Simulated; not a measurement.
With DFT-LDA with PAW potentials, Hf in the hcp (Mg type) structure (P6_3/mmc) relaxes to a = 3.121 Å, c = 4.939 Å. Hf has 12 nearest neighbours from 3.06 Å (anticuboctahedral).

Electronic character: metallic (no gap).

Measured, for comparison: V (Å³/atom) 22.30 [static lattice; 0 K; as given in K. Lejaeghere, V. Van Speybroeck, G. Van Oost et al., Critical reviews in solid state and materials sciences (2013), arXiv:1204.2733] against 20.83. The calculation is for a static lattice.

Symmetry was held in the LDA relaxation. The run is not spin-polarised. Axis ratios of metals converge slowly with the k-mesh, so a and c are less sure than the volume. Scalar-relativistic: spin–orbit coupling is off unless named, which matters more the heavier the elements.

Potentials: the earlier of the program's two PAW sets. The files were generated under PBE; for other functionals the program regenerates the frozen cores, and for LDA and PBEsol the local potential too.
